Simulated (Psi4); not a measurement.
# A workflow on C2H5Cl (chloroethane), part 2 of 2

Psi4 1.11. The steps go on from the part before.

## (4) Results

What follows sums up all 2 parts.

```
                                                                        quantity             value
                                  run 1, SVWN-RPA/3-21G: total energy at the end     -535.20621 Eh
                                            run 1, SVWN-RPA/3-21G: dipole moment            2.62 D
                                              run 1, SVWN-RPA/3-21G: HOMO energy          -7.29 eV
                                              run 1, SVWN-RPA/3-21G: LUMO energy          -1.17 eV
                                            run 1, SVWN-RPA/3-21G: HOMO–LUMO gap           6.12 eV
                                             run 2, SVWN-RPA/3-21G: total energy     -535.20603 Eh
                               run 2, SVWN-RPA/3-21G: lowest harmonic wavenumber          268 cm⁻¹
                              run 2, SVWN-RPA/3-21G: highest harmonic wavenumber         3129 cm⁻¹
                                        run 2, SVWN-RPA/3-21G: zero-point energy      172.7 kJ/mol
run 2, SVWN-RPA/3-21G: ideal-gas entropy at 298.15 K (symmetry number 1 as used)  65.8 cal/(mol K)
```

What this shows: The optimisation (run 1, SVWN-RPA/3-21G) took 5 steps and changed the energy by -0.086 eV. All 18 modes (run 2, SVWN-RPA/3-21G) are real, so the shape is a minimum at this level. At SVWN-RPA/3-21G: The measured dipole moment is 2.05 D (NIST CCCBDB); the computed value is 0.57 D (28 %) too high.

Timing: of two timed runs behind this (inputs of 8 atoms), the shorter needed 11 s of wall time and the longer 22 s, on one thread of Intel Xeon Platinum 8581C (Emerald Rapids). Launch command of the longer: `psi4 input.in input.out -n 1`. The hosts were shared with other jobs.
